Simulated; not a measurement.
# BH₄ (doublet): one geometry, many settings at distance B1–H4 along a hydrogen transfer = 1.110 Å

What do other methods and options give for BH₄ (doublet) at this geometry, and how long do they take?

Method: the settings change from run to run; program: unnamed code, Gaussian basis.

4 further runs of the same task are left out: 4 that didn't finish.

## Step 1: The geometry

The geometry derives from fragments relaxed apart (PBE0/def2-TZVP) and kept rigid, so it is no stationary point. A hydrogen atom is moved between rigid fragments.

5 atoms, charge 0, spin multiplicity 2.

Atoms are counted from 1 here; the program's logs count them from 0.

Bond lengths: B1–H2 1.193 Å, B1–H3 1.193 Å, B1–H4 1.110 Å. Angles: H2–B1–H3 120.0°, H2–B1–H4 120.0°, H3–B1–H4 120.0°.

## Step 2: CCSD(T) on ROHF/def2-SVP

Input file in.yaml:

```yaml
crystal:
  periodic: [false, false, false]
  atoms:
    - {symbol: B, position_ang: [-0.160638, 0.000000, 0.000000]}
    - {symbol: H, position_ang: [-0.757372, 1.033571, 0.000000]}
    - {symbol: H, position_ang: [-0.757372, -1.033571, 0.000000]}
    - {symbol: H, position_ang: [0.949362, 0.000000, 0.000000]}
    - {symbol: H, position_ang: [2.288362, 0.000000, 0.000000]}
basis:
  gaussian: {orbitals: def2-SVP}
magnetization: {spin_polarized: false, initial_magnetization: 1}
correlation: {method: ccsd_t, electrons: valence}
```

Launch:

```console
$ dft run in.yaml --threads 1 --pin off --events-out ev --progress --plain --max-ram 2393MiB
```

The program printed:

```text
Functional definition: HF
  name "HF"
  cite "Fock, Z. Phys. 61, 126 (1930) doi:10.1007/BF01340294"
  parent pbe
  exchange = exact_x
  correlation = 0
355 factors; integrals over basis functions are off by at most 1.4e-3 eV
mean field evaluation 1: about -729.3763 eV, gradient 1.1e1 eV
mean field evaluation 2: about -729.3765 eV, gradient 1.1e1 eV
mean field evaluation 4: about -730.4500 eV, gradient 6.9e-1 eV
mean field evaluation 8: about -730.4567 eV, gradient 2.4e-4 eV
mean field evaluation 16: about -730.4567 eV, gradient 5.8e-7 eV
mean field -730.45674835 eV, -26.8437903806 hartree, gradient 5.8e-7 eV, S^2 0.750000; 0 other end points of the search recorded, 0 dependent functions left out
1 core orbitals not correlated: weight in the atoms' cores, before any rotation towards them, 1.000 or more for the frozen orbitals, at most 0.000 for the correlated occupied ones
reference -730.45674835 eV, -26.8437903806 hartree; 4, 3 occupied and 29, 30 virtual orbitals, 355 factors
second order -2.62376325 eV of doubles, -0.02209443 eV of singles
cycle   1  -3.14023302 eV  change   -4.9e-1 eV  update   4.4e-2
cycle   2  -3.30189002 eV  change   -1.6e-1 eV  update   1.5e-2
cycle   3  -3.30768225 eV  change   -5.8e-3 eV  update   4.8e-3
cycle   4  -3.30798607 eV  change   -3.0e-4 eV  update   1.7e-3
cycle   5  -3.30785863 eV  change    1.3e-4 eV  update   4.7e-4
cycle   6  -3.30790795 eV  change   -4.9e-5 eV  update   1.0e-4
cycle   7  -3.30794703 eV  change   -3.9e-5 eV  update   3.1e-5
cycle   8  -3.30794173 eV  change    5.3e-6 eV  update   1.1e-5
cycle   9  -3.30793889 eV  change    2.8e-6 eV  update   3.8e-6
perturbative correction -0.04712196 eV, -0.0017317002 hartree
Total energy: -733.81180921 eV, -26.9670865928 hartree
```

Wall time 0.51 s (1 thread of Intel Xeon Platinum 8488C, shared host).

From the report: correlation -3.3551 eV; T1 0.014; largest double amplitude 0.04.

## Step 3: BCCD on UHF/6-31G*

in.yaml, as its differences from that of step 2:

```diff
@@ -9,4 +9,6 @@
 basis:
-  gaussian: {orbitals: def2-SVP}
-magnetization: {spin_polarized: false, initial_magnetization: 1}
-correlation: {method: ccsd_t, electrons: valence}
+  gaussian: {orbitals: "6-31G*", fitting: {mean_field: def2-universal-jkfit}}
+magnetization: {spin_polarized: true, initial_magnetization: 1}
+correlation: {method: bccd, electrons: all, diis_vectors: 12}
+scf: {lower_state_search: off}
+output: {forces: true}
```

Launched as before.

The program printed, shortened:

```text
Functional definition: HF
  name "HF"
  cite "Fock, Z. Phys. 61, 126 (1930) doi:10.1007/BF01340294"
  parent pbe
[...]
147 factors; integrals over basis functions are off by at most 1.1e-1 eV
[...]
mean field -731.01045381 eV, -26.8641386809 hartree, gradient 2.9e-6 eV, S^2 0.753330; 0 other end points of the search recorded, 0 dependent functions left out
reference -731.01045381 eV, -26.8641386809 hartree; 5, 4 occupied and 18, 19 virtual orbitals, 147 factors
second order -2.17495666 eV of doubles, -0.00000000 eV of singles
cycle   1  -2.56711402 eV  change   -3.9e-1 eV  update   4.2e-2
[...]
cycle   9  -2.70628913 eV  change    2.6e-8 eV  update   2.0e-6
[...]
Total energy: -733.71674294 eV, -26.9635929719 hartree
Atom 0 at    -0.160638     0.000000     0.000000 Å, force    -3.192512     0.000000    -0.000000 eV/Å
Atom 1 at    -0.757372     1.033571     0.000000 Å, force    -0.049709     0.050266     0.000000 eV/Å
Atom 2 at    -0.757372    -1.033571     0.000000 Å, force    -0.049709    -0.050266     0.000000 eV/Å
Atom 3 at     0.949362     0.000000     0.000000 Å, force     2.079568    -0.000000     0.000000 eV/Å
Atom 4 at     2.288362     0.000000     0.000000 Å, force     1.212363     0.000000    -0.000000 eV/Å
Dipole moment:    -0.071735    -0.000000    -0.000000 e Å
Checks for a lower state left out: starts, cluster_reference, orbital_swaps, neighbouring_geometries, increment
```

Wall time 0.66 s (1 thread of Intel Xeon Platinum 8488C, shared host).

From the report: ⟨S²⟩ of the determinant 0.753 (pure doublet: 0.75); correlation -2.7063 eV; largest double amplitude 0.04.

## Step 4: BCCD(T) on UHF/STO-3G

in.yaml, as its differences from that of step 3:

```diff
@@ -9,6 +9,5 @@
 basis:
-  gaussian: {orbitals: "6-31G*", fitting: {mean_field: def2-universal-jkfit}}
+  gaussian: {orbitals: STO-3G, fitting: {mean_field: def2-universal-jkfit}}
 magnetization: {spin_polarized: true, initial_magnetization: 1}
-correlation: {method: bccd, electrons: all, diis_vectors: 12}
-scf: {lower_state_search: off}
+correlation: {method: bccd_t, electrons: valence}
 output: {forces: true}
```

Same command.

The program printed, shortened:

```text
Functional definition: HF
  name "HF"
  cite "Fock, Z. Phys. 61, 126 (1930) doi:10.1007/BF01340294"
  parent pbe
[...]
147 factors; integrals over basis functions are off by at most 6.5e-3 eV
[...]
mean field -721.44736850 eV, -26.5127017777 hartree, gradient 2.0e-6 eV, S^2 0.752168; 0 other end points of the search recorded, 0 dependent functions left out
1 core orbitals not correlated: weight in the atoms' cores, before any rotation towards them, 1.000 or more for the frozen orbitals, at most 0.000 for the correlated occupied ones
reference -721.44736850 eV, -26.5127017777 hartree; 4, 3 occupied and 4, 5 virtual orbitals, 147 factors
second order -0.95525076 eV of doubles, -0.00000000 eV of singles
cycle   1  -1.24283283 eV  change   -2.9e-1 eV  update   3.8e-2
[...]
cycle   9  -1.38902888 eV  change   -1.3e-6 eV  update   1.7e-6
perturbative correction -0.00625185 eV, -0.0002297513 hartree
[...]
Total energy: -722.84264923 eV, -26.5639773989 hartree
Atom 0 at    -0.160638     0.000000     0.000000 Å, force    -3.807129    -0.000000     0.000000 eV/Å
Atom 1 at    -0.757372     1.033571     0.000000 Å, force     0.111444    -0.295490    -0.000000 eV/Å
Atom 2 at    -0.757372    -1.033571     0.000000 Å, force     0.111444     0.295490    -0.000000 eV/Å
Atom 3 at     0.949362     0.000000     0.000000 Å, force     2.029899     0.000000     0.000000 eV/Å
Atom 4 at     2.288362     0.000000     0.000000 Å, force     1.554343    -0.000000    -0.000000 eV/Å
Dipole moment:     0.005539    -0.000000     0.000000 e Å
```

Wall time 0.3 s (1 thread of Intel Xeon Platinum 8488C, shared host).

From the report: ⟨S²⟩ of the determinant 0.752 (pure doublet: 0.75); correlation -1.3953 eV; largest double amplitude 0.06.

## Step 5: MP2 on ROHF/6-31++G**

in.yaml, as its differences from that of step 4:

```diff
@@ -9,5 +9,5 @@
 basis:
-  gaussian: {orbitals: STO-3G, fitting: {mean_field: def2-universal-jkfit}}
-magnetization: {spin_polarized: true, initial_magnetization: 1}
-correlation: {method: bccd_t, electrons: valence}
-output: {forces: true}
+  gaussian: {orbitals: "6-31++G**"}
+magnetization: {spin_polarized: false, initial_magnetization: 1}
+correlation: {method: mp2, electrons: outside_noble_gas}
+accuracy: high
```

The command is unchanged.

The program printed:

```text
Functional definition: HF
  name "HF"
  cite "Fock, Z. Phys. 61, 126 (1930) doi:10.1007/BF01340294"
  parent pbe
  exchange = exact_x
  correlation = 0
860 factors; integrals over basis functions are off by at most 3.1e-9 eV
mean field evaluation 1: about -729.9656 eV, gradient 1.1e1 eV
mean field evaluation 2: about -729.9658 eV, gradient 1.1e1 eV
mean field evaluation 4: about -731.0917 eV, gradient 8.5e-1 eV
mean field evaluation 8: about -731.1003 eV, gradient 2.4e-4 eV
mean field -731.10031277 eV, -26.8674409368 hartree, gradient 1.1e-8 eV, S^2 0.750000; 0 other end points of the search recorded, 0 dependent functions left out
mean field evaluation 16: about -730.0094 eV, gradient 9.1e0 eV
1 core orbitals not correlated: weight in the atoms' cores, before any rotation towards them, 1.000 or more for the frozen orbitals, at most 0.000 for the correlated occupied ones
reference -731.10031277 eV, -26.8674409368 hartree; 4, 3 occupied and 38, 39 virtual orbitals, 860 factors
second order -2.65521842 eV of doubles, -0.02295625 eV of singles
Total energy: -733.77848744 eV, -26.9658620404 hartree
```

It took 0.57 s on 1 thread of Intel Xeon Platinum 8488C, shared host.

## Step 6: All runs side by side

| level | correlated | functions | energy (eV) | time |
| --- | --- | --- | --- | --- |
| CCSD(T) on ROHF/def2-SVP | valence | 34 | -733.8118 | 0.51 s |
| BCCD on UHF/6-31G* | all | 23 | -733.7167 | 0.66 s |
| BCCD(T) on UHF/STO-3G | valence | 9 | -722.8426 | 0.3 s |
| MP2 on ROHF/6-31++G** | outside noble gas | 43 | -733.7785 | 0.57 s |

## Step 7: Summary of results

| quantity | value |
| --- | --- |
| runs | 4 |
| quickest | BCCD(T) on UHF/STO-3G, 0.3 s |
| slowest | BCCD on UHF/6-31G*, 0.66 s |

In words: Total energies in different bases, with other cores or another treatment of relativity can't be set against each other. BCCD on UHF/6-31G* took 2 times as long as BCCD(T) on UHF/STO-3G; the jobs differ in more than the method.
